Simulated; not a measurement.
# AlH₂+ (triplet): correlated methods under varied settings at distance Al1–H2 = 2.373 Å

Aim: run AlH₂+ (triplet) at one geometry under a spread of methods and options, and see what each costs and gives.

Computed with an electronic-structure code, Gaussian basis. Level: the settings change from run to run.

19 further runs of the same task are left out: 4 for a known fault of the program, 9 that didn't finish, 6 set aside as unsound or not needed.

## 1. The system

The geometry derives from a PBE0/def2-TZVP stationary point (not a proven minimum). One bond is set to the value named and the two fragments are kept rigid.

3 atoms, charge 1, spin multiplicity 3.

Atoms are counted from 1 here; the program's logs count them from 0.

Bond lengths: Al1–H3 1.722 Å.

## 2. CCSD(T) on UHF/cc-pVDZ

Contents of in.yaml:

```yaml
crystal:
  periodic: [false, false, false]
  atoms:
    - {symbol: Al, position_ang: [0.000000, -0.011816, -0.121385]}
    - {symbol: H, position_ang: [0.000000, 1.227698, 1.902160]}
    - {symbol: H, position_ang: [0.000000, -0.911395, 1.347206]}
basis:
  gaussian: {orbitals: cc-pVDZ}
total_charge: 1
magnetization: {spin_polarized: true, initial_magnetization: 2}
correlation: {method: ccsd_t, electrons: all}
accuracy: high
output: {forces: true}
```

On the command line:

```sh
> dft run in.yaml --threads 1 --pin off --events-out ev --progress --plain --max-ram 2393MiB
```

Standard output:

```text
Functional definition: HF
  name "HF"
  cite "Fock, Z. Phys. 61, 126 (1930) doi:10.1007/BF01340294"
  parent pbe
  exchange = exact_x
  correlation = 0
552 factors; integrals over basis functions are off by at most 3.7e-9 eV
mean field evaluation 1: about -6603.0128 eV, gradient 6.2e0 eV
mean field evaluation 2: about -6603.0146 eV, gradient 6.2e0 eV
mean field evaluation 4: about -6603.7810 eV, gradient 9.1e-1 eV
mean field evaluation 8: about -6603.8051 eV, gradient 3.7e-3 eV
mean field evaluation 16: about -6603.8031 eV, gradient 2.2e-1 eV
mean field -6603.80505757 eV, -242.6853596460 hartree, gradient 3.9e-8 eV, S^2 2.045230; 0 other end points of the search recorded, 0 dependent functions left out
reference -6603.80505757 eV, -242.6853596460 hartree; 8, 6 occupied and 20, 22 virtual orbitals, 552 factors
second order -0.92287371 eV of doubles, -0.00000000 eV of singles
cycle   1  -1.14918236 eV  change   -2.3e-1 eV  update   5.2e-2
cycle   2  -1.30851252 eV  change   -1.6e-1 eV  update   2.8e-2
cycle   3  -1.32804437 eV  change   -2.0e-2 eV  update   1.0e-2
cycle   4  -1.33389624 eV  change   -5.9e-3 eV  update   3.5e-3
cycle   5  -1.33410938 eV  change   -2.1e-4 eV  update   1.8e-3
cycle   6  -1.33461977 eV  change   -5.1e-4 eV  update   8.9e-4
cycle   7  -1.33495883 eV  change   -3.4e-4 eV  update   3.1e-4
cycle   8  -1.33476015 eV  change    2.0e-4 eV  update   1.2e-4
cycle   9  -1.33480180 eV  change   -4.2e-5 eV  update   5.0e-5
cycle  10  -1.33481486 eV  change   -1.3e-5 eV  update   2.2e-5
cycle  11  -1.33482466 eV  change   -9.8e-6 eV  update   8.2e-6
cycle  12  -1.33481986 eV  change    4.8e-6 eV  update   2.4e-6
cycle  13  -1.33482012 eV  change   -2.6e-7 eV  update   7.0e-7
cycle  14  -1.33482054 eV  change   -4.2e-7 eV  update   2.8e-7
cycle  15  -1.33482058 eV  change   -4.1e-8 eV  update   1.4e-7
cycle  16  -1.33482053 eV  change    4.9e-8 eV  update   6.4e-8
cycle  17  -1.33482051 eV  change    1.7e-8 eV  update   3.5e-8
cycle  18  -1.33482053 eV  change   -2.0e-8 eV  update   2.0e-8
cycle  19  -1.33482047 eV  change    6.9e-8 eV  update   4.3e-8
cycle  20  -1.33482041 eV  change    5.2e-8 eV  update   1.8e-8
cycle  21  -1.33482040 eV  change    1.1e-8 eV  update   6.6e-9
cycle  22  -1.33482040 eV  change   8.8e-10 eV  update   2.8e-9
cycle  23  -1.33482040 eV  change   7.0e-10 eV  update   1.1e-9
perturbative correction -0.02099702 eV, -0.0007716263 hartree
the calculation of the forces begins
Total energy: -6605.16087500 eV, -242.7351850173 hartree
Atom 0 at     0.000000    -0.011816    -0.121385 Å, force     0.000000    -0.157145     0.871699 eV/Å
Atom 1 at     0.000000     1.227698     1.902160 Å, force     0.000000     0.023440    -0.252618 eV/Å
Atom 2 at     0.000000    -0.911395     1.347206 Å, force    -0.000000     0.133705    -0.619081 eV/Å
Dipole moment:    -0.000000     0.042850    -0.119209 e Å
```

Run time: 3.2 s. Hardware: 1 thread of Intel Xeon Platinum 8259CL at 2.50GHz, shared host.

From the report: ⟨S²⟩ of the determinant 2.045 (pure triplet: 2.00); correlation -1.3558 eV; T1 0.014; largest double amplitude 0.08.

## 3. MRCISD+Q(relaxed)(2,3)/cc-pVDZ

Changes to in.yaml since step 2:

```diff
@@ -9,5 +9,3 @@
 total_charge: 1
-magnetization: {spin_polarized: true, initial_magnetization: 2}
-correlation: {method: ccsd_t, electrons: all}
-accuracy: high
-output: {forces: true}
+magnetization: {spin_polarized: false, initial_magnetization: 2}
+correlation: {method: fic_mrcisd_q_relaxed, electrons: outside_noble_gas, active_space: {window: {electrons: 2, orbitals: 3}}}
```

Launched as before.

Standard output:

```text
Functional definition: HF
  name "HF"
  cite "Fock, Z. Phys. 61, 126 (1930) doi:10.1007/BF01340294"
  parent pbe
  exchange = exact_x
  correlation = 0
267 factors; integrals over basis functions are off by at most 1.2e-3 eV
mean field evaluation 1: about -6602.9383 eV, gradient 5.3e0 eV
mean field evaluation 2: about -6602.9401 eV, gradient 5.3e0 eV
mean field evaluation 4: about -6603.5448 eV, gradient 1.1e0 eV
mean field evaluation 8: about -6603.6015 eV, gradient 7.3e-2 eV
mean field -6603.60170232 eV, -242.6778864782 hartree, gradient 2.9e-6 eV, S^2 2.000000; 0 other end points of the search recorded, 0 dependent functions left out
reference -6603.60170232 eV, -242.6778864782 hartree; 8, 6 occupied and 20, 22 virtual orbitals, 267 factors
state -6603.60170232 eV, -242.6778864782 hartree
contracted CI cycle   1: correlation 0.00000000 eV, 0.0000000000 hartree, residual 7.13e0 eV
contracted CI cycle   2: correlation -1.26531788 eV, -0.0464995743 hartree, residual 1.61e0 eV
contracted CI cycle   3: correlation -1.36061871 eV, -0.0500018154 hartree, residual 7.59e-1 eV
contracted CI cycle   4: correlation -1.38411403 eV, -0.0508652524 hartree, residual 4.07e-1 eV
contracted CI cycle   5: correlation -1.38948374 eV, -0.0510625857 hartree, residual 1.45e-1 eV
contracted CI cycle   6: correlation -1.39018921 eV, -0.0510885112 hartree, residual 5.55e-2 eV
contracted CI cycle   7: correlation -1.39027756 eV, -0.0510917578 hartree, residual 1.64e-2 eV
contracted CI cycle   8: correlation -1.39028730 eV, -0.0510921158 hartree, residual 6.40e-3 eV
contracted CI cycle   9: correlation -1.39028883 eV, -0.0510921722 hartree, residual 2.92e-3 eV
contracted CI cycle  10: correlation -1.39028906 eV, -0.0510921806 hartree, residual 9.59e-4 eV
state -6603.60170232 eV, -242.6778864782 hartree; corrected -6605.09520936 eV, -242.7327718498 hartree
WARN: 1 active orbitals are nearly empty or full. The corrections depend on them more than the energy does, and are more stable in an active space without them
Total energy: -6605.09520936 eV, -242.7327718498 hartree
```

It took 0.63 s on 1 thread of Intel Xeon Platinum 8259CL at 2.50GHz, shared host.

From the report: 5 determinants; active occupations 1.00, 1.00, 0.00. The report marks this result as in doubt.

## 4. BCCD on UHF/cc-pVTZ

Contents of in.yaml:

```yaml
crystal:
  periodic: [false, false, false]
  atoms:
    - {symbol: Al, position_ang: [0.000000, -0.011816, -0.121385]}
    - {symbol: H, position_ang: [0.000000, 1.227698, 1.902160]}
    - {symbol: H, position_ang: [0.000000, -0.911395, 1.347206]}
basis:
  gaussian: {orbitals: cc-pVTZ}
total_charge: 1
magnetization: {spin_polarized: true, initial_magnetization: 2}
correlation: {method: bccd, electrons: outside_noble_gas}
output: {forces: true}
```

The command is unchanged.

Standard output:

```text
Functional definition: HF
  name "HF"
  cite "Fock, Z. Phys. 61, 126 (1930) doi:10.1007/BF01340294"
  parent pbe
  exchange = exact_x
  correlation = 0
365 factors; integrals over basis functions are off by at most 1.1e-3 eV
mean field evaluation 1: about -6603.1867 eV, gradient 6.7e0 eV
mean field evaluation 2: about -6603.1888 eV, gradient 6.7e0 eV
mean field evaluation 4: about -6604.0184 eV, gradient 1.1e0 eV
mean field evaluation 8: about -6604.0517 eV, gradient 3.9e-3 eV
mean field evaluation 16: about -6604.0475 eV, gradient 2.6e-1 eV
mean field -6604.05174689 eV, -242.6944253112 hartree, gradient 1.8e-6 eV, S^2 2.045532; 0 other end points of the search recorded, 0 dependent functions left out
5 core orbitals not correlated: weight in the atoms' cores, before any rotation towards them, 1.000 or more for the frozen orbitals, at most 0.000 for the correlated occupied ones
reference -6604.05174689 eV, -242.6944253112 hartree; 3, 1 occupied and 54, 56 virtual orbitals, 365 factors
second order -0.97785484 eV of doubles, -0.00000000 eV of singles
cycle   1  -1.21138095 eV  change   -2.3e-1 eV  update   5.2e-2
cycle   2  -1.37211060 eV  change   -1.6e-1 eV  update   2.9e-2
cycle   3  -1.37932889 eV  change   -7.2e-3 eV  update   1.0e-2
cycle   4  -1.38361889 eV  change   -4.3e-3 eV  update   3.8e-3
cycle   5  -1.38405843 eV  change   -4.4e-4 eV  update   2.0e-3
cycle   6  -1.38432142 eV  change   -2.6e-4 eV  update   1.0e-3
cycle   7  -1.38479923 eV  change   -4.8e-4 eV  update   3.8e-4
cycle   8  -1.38462790 eV  change    1.7e-4 eV  update   1.3e-4
cycle   9  -1.38460536 eV  change    2.3e-5 eV  update   5.6e-5
cycle  10  -1.38463005 eV  change   -2.5e-5 eV  update   2.3e-5
cycle  11  -1.38463570 eV  change   -5.6e-6 eV  update   9.8e-6
cycle  12  -1.38463135 eV  change    4.3e-6 eV  update   3.5e-6
cycle  13  -1.38463053 eV  change    8.2e-7 eV  update   7.8e-7
the calculation of the forces begins
Total energy: -6605.43637742 eV, -242.7453095447 hartree
Atom 0 at     0.000000    -0.011816    -0.121385 Å, force    -0.000000    -0.178381     0.989769 eV/Å
Atom 1 at     0.000000     1.227698     1.902160 Å, force    -0.000000    -0.031369    -0.301910 eV/Å
Atom 2 at     0.000000    -0.911395     1.347206 Å, force     0.000000     0.209750    -0.687859 eV/Å
Dipole moment:     0.000000     0.057267    -0.107515 e Å
```

Run time: 4.4 s. Hardware: 1 thread of Intel Xeon Platinum 8259CL at 2.50GHz, shared host; peak memory 0.27 GiB.

From the report: ⟨S²⟩ of the determinant 2.046 (pure triplet: 2.00); correlation -1.3846 eV; largest double amplitude 0.07.

## 5. CCSD(T)/cc-pVDZ

Changes to in.yaml since step 4:

```diff
@@ -7,6 +7,8 @@
 basis:
-  gaussian: {orbitals: cc-pVTZ}
+  gaussian: {orbitals: cc-pVDZ}
 total_charge: 1
 magnetization: {spin_polarized: true, initial_magnetization: 2}
-correlation: {method: bccd, electrons: outside_noble_gas}
-output: {forces: true}
+hamiltonian: {xc: {name: PBE}}
+correlation: {method: ccsd_t, electrons: all}
+accuracy: high
+scf: {lower_state_search: full}
```

The command is unchanged.

Standard output:

```text
Functional definition: PBE
  name "PBE"
  cite "Perdew, Burke & Ernzerhof, Phys. Rev. Lett. 77, 3865 (1996) doi:10.1103/PhysRevLett.77.3865"
  parent pbe
  parameter kappa = 0.804
  parameter beta = 0.06672455060314922
  exchange = pbe_x(kappa = kappa, mu = beta*pi^2/3)
  correlation = pbe_c(beta = beta)
552 factors; integrals over basis functions are off by at most 3.7e-9 eV
mean field evaluation 1: about -6612.1965 eV, gradient 9.7e0 eV
mean field evaluation 2: about -6612.1946 eV, gradient 9.7e0 eV
mean field evaluation 4: about -6613.4164 eV, gradient 8.7e-1 eV
mean field evaluation 8: about -6613.4299 eV, gradient 2.4e-2 eV
mean field evaluation 16: about -6613.4299 eV, gradient 4.1e-6 eV
mean field evaluation 32: about -6613.3207 eV, gradient 2.8e0 eV
mean field evaluation 64: about -6613.4299 eV, gradient 8.6e-7 eV
mean field evaluation 96: about -6613.4298 eV, gradient 5.6e-2 eV
mean field -6613.42991715 eV, -243.0390667115 hartree, gradient 1.4e-8 eV, S^2 2.008729; 4 other end points of the search recorded, 0 dependent functions left out
reference -6603.50168303 eV, -242.6742108370 hartree; 8, 6 occupied and 20, 22 virtual orbitals, 552 factors
second order -1.08574875 eV of doubles, -0.19669930 eV of singles
cycle   1  -1.50130519 eV  change   -2.2e-1 eV  update   4.8e-2
cycle   2  -1.61771296 eV  change   -1.2e-1 eV  update   2.1e-2
cycle   3  -1.62858695 eV  change   -1.1e-2 eV  update   7.2e-3
cycle   4  -1.63159200 eV  change   -3.0e-3 eV  update   2.5e-3
cycle   5  -1.63149035 eV  change    1.0e-4 eV  update   1.1e-3
cycle   6  -1.63178423 eV  change   -2.9e-4 eV  update   5.5e-4
cycle   7  -1.63195929 eV  change   -1.8e-4 eV  update   2.2e-4
cycle   8  -1.63188860 eV  change    7.1e-5 eV  update   7.7e-5
cycle   9  -1.63188426 eV  change    4.3e-6 eV  update   2.9e-5
cycle  10  -1.63189086 eV  change   -6.6e-6 eV  update   1.1e-5
cycle  11  -1.63189262 eV  change   -1.8e-6 eV  update   5.3e-6
cycle  12  -1.63189156 eV  change    1.1e-6 eV  update   1.7e-6
cycle  13  -1.63189153 eV  change    2.5e-8 eV  update   5.1e-7
cycle  14  -1.63189193 eV  change   -4.0e-7 eV  update   1.7e-7
cycle  15  -1.63189186 eV  change    6.5e-8 eV  update   6.8e-8
cycle  16  -1.63189188 eV  change   -1.6e-8 eV  update   3.8e-8
cycle  17  -1.63189188 eV  change  -4.3e-10 eV  update   2.1e-8
cycle  18  -1.63189188 eV  change    2.5e-9 eV  update   1.3e-8
cycle  19  -1.63189192 eV  change   -4.0e-8 eV  update   5.4e-8
cycle  20  -1.63189193 eV  change   -1.1e-8 eV  update   2.2e-8
cycle  21  -1.63189193 eV  change   -3.1e-9 eV  update   7.6e-9
cycle  22  -1.63189193 eV  change  -4.6e-10 eV  update   3.1e-9
cycle  23  -1.63189193 eV  change  -6.1e-10 eV  update   1.1e-9
perturbative correction -0.02671963 eV, -0.0009819282 hartree
Total energy: -6605.16029459 eV, -242.7351636876 hartree
```

It took 5.5 s on 1 thread of Intel Xeon Platinum 8259CL at 2.50GHz, shared host.

From the report: ⟨S²⟩ of the determinant 2.009 (pure triplet: 2.00); correlation -1.6586 eV; T1 0.018; largest double amplitude 0.08. The orbitals are Kohn-Sham ones, so correlation energy and T1 don't compare with those on Hartree-Fock orbitals.

## 6. CCSDT on ROHF/pcseg-2

Contents of in.yaml:

```yaml
crystal:
  periodic: [false, false, false]
  atoms:
    - {symbol: Al, position_ang: [0.000000, -0.011816, -0.121385]}
    - {symbol: H, position_ang: [0.000000, 1.227698, 1.902160]}
    - {symbol: H, position_ang: [0.000000, -0.911395, 1.347206]}
basis:
  gaussian: {orbitals: pcseg-2}
total_charge: 1
magnetization: {spin_polarized: false, initial_magnetization: 2}
correlation: {method: ccsdt, electrons: outside_noble_gas, diis_vectors: 12}
```

The command is unchanged.

Standard output:

```text
Functional definition: HF
  name "HF"
  cite "Fock, Z. Phys. 61, 126 (1930) doi:10.1007/BF01340294"
  parent pbe
  exchange = exact_x
  correlation = 0
754 factors; integrals over basis functions are off by at most 2.0e-7 eV
mean field evaluation 1: about -6602.8873 eV, gradient 7.0e0 eV
mean field evaluation 2: about -6602.8888 eV, gradient 7.0e0 eV
mean field evaluation 4: about -6603.5570 eV, gradient 1.3e0 eV
mean field evaluation 8: about -6603.6298 eV, gradient 1.4e-1 eV
mean field evaluation 16: about -6602.8874 eV, gradient 7.0e0 eV
mean field -6603.63085893 eV, -242.6789579639 hartree, gradient 1.5e-6 eV, S^2 2.000000; 0 other end points of the search recorded, 0 dependent functions left out
mean field evaluation 32: about -6603.8323 eV, gradient 4.6e-3 eV
5 core orbitals not correlated: weight in the atoms' cores, before any rotation towards them, 1.000 or more for the frozen orbitals, at most 0.000 for the correlated occupied ones
reference -6603.63085893 eV, -242.6789579639 hartree; 3, 1 occupied and 54, 56 virtual orbitals, 754 factors
second order -1.04229964 eV of doubles, -0.07071833 eV of singles
cycle   1  -1.33904799 eV  change   -2.2e-1 eV  update   5.5e-2
cycle   2  -1.53142858 eV  change   -1.9e-1 eV  update   3.3e-2
cycle   3  -1.55299040 eV  change   -2.2e-2 eV  update   1.6e-2
cycle   4  -1.56937588 eV  change   -1.6e-2 eV  update   7.1e-3
cycle   5  -1.57008868 eV  change   -7.1e-4 eV  update   2.6e-3
cycle   6  -1.56909815 eV  change    9.9e-4 eV  update   1.2e-3
cycle   7  -1.57037588 eV  change   -1.3e-3 eV  update   7.0e-4
cycle   8  -1.57062760 eV  change   -2.5e-4 eV  update   3.4e-4
cycle   9  -1.57045518 eV  change    1.7e-4 eV  update   1.3e-4
cycle  10  -1.57053184 eV  change   -7.7e-5 eV  update   5.2e-5
cycle  11  -1.57054788 eV  change   -1.6e-5 eV  update   2.1e-5
cycle  12  -1.57053645 eV  change    1.1e-5 eV  update   9.3e-6
cycle  13  -1.57053636 eV  change    9.3e-8 eV  update   3.6e-6
cycle  14  -1.57053759 eV  change   -1.2e-6 eV  update   1.2e-6
cycle  15  -1.57053754 eV  change    5.1e-8 eV  update   4.1e-7
Total energy: -6605.20139647 eV, -242.7366741541 hartree
```

Run time: 9.5 s. Hardware: 1 thread of Intel Xeon Platinum 8259CL at 2.50GHz, shared host; peak memory 0.34 GiB.

From the report: correlation -1.5705 eV; T1 0.055; largest double amplitude 0.08.

## 7. The runs in one table

Where basis and cores are those of an earlier FCI/cc-pVTZ run (-6605.4749 eV), and the state is the same kind, the miss against it is given. † marks a result that the program doubts.

```csv
level,correlated,functions,energy (eV),from FCI (meV),time
CCSD(T) on UHF/cc-pVDZ,all,28,-6605.1609,,3.2 s
"MRCISD+Q(relaxed)(2,3)/cc-pVDZ †",outside noble gas,28,-6605.0952,,0.63 s
BCCD on UHF/cc-pVTZ,outside noble gas,62,-6605.4364,38.5,4.4 s
CCSD(T)/cc-pVDZ (on PBE orbitals),all,28,-6605.1603,,5.5 s
CCSDT on ROHF/pcseg-2,outside noble gas,62,-6605.2014,,9.5 s
```

## 8. Results

| quantity | value |
| --- | --- |
| runs | 5 |
| quickest | MRCISD+Q(relaxed)(2,3)/cc-pVDZ †, 0.63 s |
| slowest | CCSDT on ROHF/pcseg-2, 9.5 s |

In words: Total energies in different bases, with other cores or another treatment of relativity can't be set against each other. CCSDT on ROHF/pcseg-2 took 15 times as long as MRCISD+Q(relaxed)(2,3)/cc-pVDZ †; the jobs differ in more than the method.
